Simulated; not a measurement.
**B₂H₂ (singlet): one geometry, many settings at distance B1–H3 = 2.182 Å**

What do other methods and options give for B₂H₂ (singlet) at this geometry, and how long do they take?

Program: an electronic-structure code, Gaussian basis. Level of theory: the settings change from run to run. These are calculated values, not measurements.

18 further runs of the same task are left out: 17 that didn't finish, 1 set aside as unsound or not needed.

### Step 1. The geometry

The geometry derives from a PBE0/def2-TZVP stationary point (not a proven minimum). One bond is set to the value named and the two fragments are kept rigid.

4 atoms, charge 0, spin multiplicity 1.

Atoms are counted from 1 here; the program's logs count them from 0.

Bond lengths: B1–B2 1.762 Å, B1–H4 1.199 Å. Angles: B2–B1–H4 121.3°.

### Step 2. CASCI(8,7)/6-31G

Contents of in.yaml:

```yaml
crystal:
  periodic: [false, false, false]
  atoms:
    - {symbol: B, position_ang: [0.000000, -0.035804, 0.731098]}
    - {symbol: B, position_ang: [0.000000, -0.035804, -1.031366]}
    - {symbol: H, position_ang: [0.000000, 1.827846, 1.865969]}
    - {symbol: H, position_ang: [0.000000, -1.059789, 1.354654]}
basis:
  gaussian: {orbitals: 6-31G}
correlation: {active_space: {window: {electrons: 8, orbitals: 7}, fixed_orbitals: true}}
scf: {lower_state_search: full}
output: {forces: true}
```

The run is started by

```bash
> dft run in.yaml --threads 1 --pin off --events-out ev --progress --plain --max-ram 2393MiB
```

The log of the run:

```text
Functional definition: HF
  name "HF"
  cite "Fock, Z. Phys. 61, 126 (1930) doi:10.1007/BF01340294"
  parent pbe
  exchange = exact_x
  correlation = 0
316 factors; integrals over basis functions are off by at most 2.6e-4 eV
mean field evaluation 1: about -1364.3014 eV, gradient 1.4e1 eV
mean field evaluation 2: about -1364.2983 eV, gradient 1.4e1 eV
mean field evaluation 4: about -1365.9762 eV, gradient 2.1e0 eV
mean field evaluation 8: about -1366.0366 eV, gradient 3.9e-3 eV
mean field evaluation 16: about -1366.0134 eV, gradient 1.6e0 eV
mean field evaluation 32: about -1365.6565 eV, gradient 6.0e0 eV
mean field -1366.03658336 eV, -50.2009185057 hartree, gradient 9.0e-6 eV, S^2 0.000000; 5 other end points of the search recorded, 0 dependent functions left out
reference -1366.03658336 eV, -50.2009185057 hartree; 6, 6 occupied and 16, 16 virtual orbitals, 316 factors
state -1367.50052176 eV, -50.2547172496 hartree
the calculation of the forces begins
Total energy: -1367.50052176 eV, -50.2547172496 hartree
Atom 0 at     0.000000    -0.035804     0.731098 Å, force    -0.000000     1.009707     1.224185 eV/Å
Atom 1 at     0.000000    -0.035804    -1.031366 Å, force    -0.000000     0.282532    -0.210482 eV/Å
Atom 2 at     0.000000     1.827846     1.865969 Å, force     0.000000    -1.988542    -1.163070 eV/Å
Atom 3 at     0.000000    -1.059789     1.354654 Å, force     0.000000     0.696304     0.149368 eV/Å
Dipole moment:     0.000000    -0.178259     0.296977 e Å
```

It took 0.42 s on 1 thread of Arm Neoverse N1, shared host.

From the report: 625 determinants; active occupations 2.00, 1.99, 1.95, 1.83, 0.18, 0.05, 0.02.

### Step 3. MRCISD+Q(4,8)/6-31G

Changes to in.yaml since step 2:

```diff
@@ -9,4 +9,2 @@
   gaussian: {orbitals: 6-31G}
-correlation: {active_space: {window: {electrons: 8, orbitals: 7}, fixed_orbitals: true}}
-scf: {lower_state_search: full}
-output: {forces: true}
+correlation: {method: fic_mrcisd_q, electrons: all, active_space: {window: {electrons: 4, orbitals: 8}}}
```

The command is unchanged.

The log of the run, cut to the lines that bear on the results:

```text
Functional definition: HF
  name "HF"
  cite "Fock, Z. Phys. 61, 126 (1930) doi:10.1007/BF01340294"
  parent pbe
[...]
316 factors; integrals over basis functions are off by at most 2.6e-4 eV
[...]
mean field -1366.03658336 eV, -50.2009185057 hartree, gradient 9.0e-6 eV, S^2 0.000000; 5 other end points of the search recorded, 0 dependent functions left out; unrestricted orbitals would lower it
reference -1366.03658336 eV, -50.2009185057 hartree; 6, 6 occupied and 16, 16 virtual orbitals, 316 factors
state -1368.35960014 eV, -50.2862877976 hartree
contracted CI cycle   1: correlation 0.00000000 eV, 0.0000000000 hartree, residual 9.86e0 eV
contracted CI cycle   2: correlation -1.68539440 eV, -0.0619371017 hartree, residual 1.93e0 eV
contracted CI cycle   3: correlation -1.76387104 eV, -0.0648210651 hartree, residual 6.09e-1 eV
contracted CI cycle   4: correlation -1.77342052 eV, -0.0651720020 hartree, residual 2.40e-1 eV
contracted CI cycle   5: correlation -1.77547197 eV, -0.0652473915 hartree, residual 1.36e-1 eV
contracted CI cycle   6: correlation -1.77605010 eV, -0.0652686371 hartree, residual 7.09e-2 eV
contracted CI cycle   7: correlation -1.77620259 eV, -0.0652742413 hartree, residual 3.59e-2 eV
contracted CI cycle   8: correlation -1.77624420 eV, -0.0652757705 hartree, residual 1.77e-2 eV
contracted CI cycle   9: correlation -1.77625254 eV, -0.0652760768 hartree, residual 7.41e-3 eV
contracted CI cycle  10: correlation -1.77625400 eV, -0.0652761306 hartree, residual 3.18e-3 eV
contracted CI cycle  11: correlation -1.77625433 eV, -0.0652761425 hartree, residual 1.66e-3 eV
state -1368.35960014 eV, -50.2862877976 hartree; corrected -1370.21871316 eV, -50.3546089411 hartree
Total energy: -1370.21871316 eV, -50.3546089411 hartree
```

Wall time 9 s (1 thread of Arm Neoverse N1, shared host).

From the report: 490 determinants; active occupations 1.86, 1.81, 0.19, 0.07, 0.06, 0.01, 0.00, 0.00.

### Step 4. CCSD(T) on UHF/def2-mTZVP

Changes to in.yaml since step 3:

```diff
@@ -8,3 +8,5 @@
 basis:
-  gaussian: {orbitals: 6-31G}
-correlation: {method: fic_mrcisd_q, electrons: all, active_space: {window: {electrons: 4, orbitals: 8}}}
+  gaussian: {orbitals: def2-mTZVP}
+magnetization: {spin_polarized: true, initial_magnetization: 0}
+correlation: {method: ccsd_t, electrons: all}
+scf: {lower_state_search: off}
```

The command is unchanged.

The log of the run, cut to the lines that bear on the results:

```text
Functional definition: HF
  name "HF"
  cite "Fock, Z. Phys. 61, 126 (1930) doi:10.1007/BF01340294"
  parent pbe
[...]
423 factors; integrals over basis functions are off by at most 1.1e-3 eV
[...]
mean field -1366.94668354 eV, -50.2343640704 hartree, gradient 7.5e-6 eV, S^2 0.000000; 0 other end points of the search recorded, 0 dependent functions left out
reference -1366.94668354 eV, -50.2343640704 hartree; 6, 6 occupied and 38, 38 virtual orbitals, 423 factors
second order -4.36763325 eV of doubles, -0.00000000 eV of singles
cycle   1  -5.17402159 eV  change   -8.1e-1 eV  update   1.1e-1
[...]
cycle  15  -5.81766821 eV  change    2.8e-6 eV  update   5.1e-6
perturbative correction -0.21143921 eV, -0.0077702478 hartree
Total energy: -1372.97579096 eV, -50.4559296815 hartree
Checks for a lower state left out: stability, starts, cluster_reference, orbital_swaps, neighbouring_geometries, increment
```

Run time: 2.2 s. Hardware: 1 thread of Arm Neoverse N1, shared host.

From the report: ⟨S²⟩ of the determinant 0.000 (pure singlet: 0.00); correlation -6.0291 eV; T1 0.025; largest double amplitude 0.14.

### Step 5. CCSDT(Q)/B/6-31G

Changes to in.yaml since step 4:

```diff
@@ -8,5 +8,6 @@
 basis:
-  gaussian: {orbitals: def2-mTZVP}
+  gaussian: {orbitals: 6-31G}
 magnetization: {spin_polarized: true, initial_magnetization: 0}
-correlation: {method: ccsd_t, electrons: all}
-scf: {lower_state_search: off}
+hamiltonian: {xc: {name: r2SCAN}}
+correlation: {method: ccsdt_q_b, electrons: valence}
+scf: {omitted_lower_state_checks: [cluster_reference]}
```

The command is unchanged.

The log of the run, cut to the lines that bear on the results:

```text
Functional definition: r2SCAN
  name "r2SCAN"
  cite "Furness, Kaplan, Ning, Perdew & Sun, J. Phys. Chem. Lett. 11, 8208 (2020) doi:10.1021/acs.jpclett.0c02405"
  cite "Furness, Kaplan, Ning, Perdew & Sun, J. Phys. Chem. Lett. 11, 9248 (2020) doi:10.1021/acs.jpclett.0c03077"
  parent r2scan
[...]
510 factors; integrals over basis functions are off by at most 2.0e-7 eV
[...]
mean field -1375.35105919 eV, -50.5432191787 hartree, gradient 7.0e-7 eV, S^2 1.089655; 21 other end points of the search recorded, 0 dependent functions left out
2 core orbitals not correlated: weight in the atoms' cores, before any rotation towards them, 1.000 or more for the frozen orbitals, at most 0.000 for the correlated occupied ones
reference -1366.41262684 eV, -50.2147378485 hartree; 4, 4 occupied and 16, 16 virtual orbitals, 510 factors
second order -2.44188182 eV of doubles, -0.26536983 eV of singles
cycle   1  -3.10747727 eV  change   -4.0e-1 eV  update   9.4e-2
[...]
cycle  50  -4.10818850 eV  change   -7.3e-8 eV  update   1.5e-7
perturbative correction -0.09433413 eV, -0.0034667153 hartree
WARN: the results are in doubt because among natural orbitals full CI differs from the method by +0.521 eV
Total energy: -1370.61514947 eV, -50.3691777068 hartree
In doubt: among natural orbitals full CI differs from the method by +0.521 eV
Checks for a lower state left out: cluster_reference
```

Wall time 33 s (1 thread of Arm Neoverse N1, shared host).

From the report: ⟨S²⟩ of the determinant 1.090 (pure singlet: 0.00); correlation -4.2025 eV; T1 0.113; largest double amplitude 0.43. The determinant is far from a pure spin state, so its energy mixes those of several spin states (harmless only where they are near-degenerate, as at dissociation). The orbitals are Kohn-Sham ones, so correlation energy and T1 don't compare with those on Hartree-Fock orbitals. The program marks this result as in doubt; its last lines say why.

### Step 6. CCSDT(Q)/B on UHF/6-31G*

Changes to in.yaml since step 5:

```diff
@@ -8,6 +8,4 @@
 basis:
-  gaussian: {orbitals: 6-31G}
+  gaussian: {orbitals: "6-31G*"}
 magnetization: {spin_polarized: true, initial_magnetization: 0}
-hamiltonian: {xc: {name: r2SCAN}}
-correlation: {method: ccsdt_q_b, electrons: valence}
-scf: {omitted_lower_state_checks: [cluster_reference]}
+correlation: {method: ccsdt_q_b, electrons: outside_noble_gas}
```

Launched as before.

The log of the run, cut to the lines that bear on the results:

```text
Functional definition: HF
  name "HF"
  cite "Fock, Z. Phys. 61, 126 (1930) doi:10.1007/BF01340294"
  parent pbe
[...]
612 factors; integrals over basis functions are off by at most 2.2e-7 eV
[...]
mean field -1367.52834069 eV, -50.2557395765 hartree, gradient 2.3e-6 eV, S^2 1.413791; 33 other end points of the search recorded, 0 dependent functions left out
determinant -1367.52834069 eV, -50.2557395765 hartree, with singles and doubles -1371.35932674 eV, -50.3965257169 hartree
determinant -1367.32212763 eV, -50.2481613862 hartree, with singles and doubles -1371.22644249 eV, -50.3916423108 hartree
determinant -1367.26595002 eV, -50.2460968972 hartree, with singles and doubles -1371.14041857 eV, -50.3884809900 hartree
determinant -1366.88753395 eV, -50.2321903629 hartree, with singles and doubles -1371.00858048 eV, -50.3836360296 hartree
[...]
determinant -1366.87834830 eV, -50.2318527967 hartree, with singles and doubles -1371.35670750 eV, -50.3964294616 hartree
determinant -1366.87834830 eV, -50.2318527967 hartree, with singles and doubles -1371.40650786 eV, -50.3982595912 hartree
determinant -1366.44454511 eV, -50.2159108234 hartree, with singles and doubles -1371.41950693 eV, -50.3987372982 hartree
2 core orbitals not correlated: weight in the atoms' cores, before any rotation towards them, 1.000 or more for the frozen orbitals, at most 0.000 for the correlated occupied ones
reference -1367.52834069 eV, -50.2557395765 hartree; 4, 4 occupied and 28, 28 virtual orbitals, 612 factors
second order -2.56826527 eV of doubles, -0.00000000 eV of singles
cycle   1  -3.12199389 eV  change   -5.5e-1 eV  update   8.5e-2
[...]
cycle  51  -4.27632251 eV  change    6.2e-7 eV  update   4.4e-7
perturbative correction -0.07823249 eV, -0.0028749909 hartree
WARN: the results are in doubt because among natural orbitals full CI differs from the method by +0.241 eV
Total energy: -1371.88289569 eV, -50.4157665210 hartree
In doubt: among natural orbitals full CI differs from the method by +0.241 eV
```

Run time: 57 s. Hardware: 1 thread of Arm Neoverse N1, shared host.

From the report: ⟨S²⟩ of the determinant 1.414 (pure singlet: 0.00); correlation -4.3546 eV; T1 0.148; largest double amplitude 0.41. The determinant is far from a pure spin state, so its energy mixes those of several spin states (harmless only where they are near-degenerate, as at dissociation). Mind the lines of doubt at the end of the log.

### Step 7. All runs side by side

Where basis and cores are those of an earlier FCI/6-31G run (-1370.1922 eV), and the state is the same kind, the miss against it is given. † marks a result that the program doubts.

```tsv
level	correlated	functions	energy (eV)	from FCI (meV)	time
CASCI(8,7)/6-31G		22	-1367.5005	2691.7	0.42 s
MRCISD+Q(4,8)/6-31G	all	22	-1370.2187		9 s
CCSD(T) on UHF/def2-mTZVP	all	44	-1372.9758		2.2 s
CCSDT(Q)/B/6-31G (on r2SCAN orbitals) †	valence	22	-1370.6151	-423.0	33 s
CCSDT(Q)/B on UHF/6-31G* †	outside noble gas	34	-1371.8829		57 s
```

### Step 8. Summary of results

```
quantity                             value
    runs                                 5
quickest          CASCI(8,7)/6-31G, 0.42 s
 slowest  CCSDT(Q)/B on UHF/6-31G* †, 57 s
```

**Reading.** Total energies in different bases, with other cores or another treatment of relativity can't be set against each other. CCSDT(Q)/B on UHF/6-31G* † took 136 times as long as CASCI(8,7)/6-31G; the jobs differ in more than the method. Hartree-Fock, CASSCF and CASCI lack dynamic correlation by design. Cores frozen from Kohn-Sham orbitals shift the total energy.
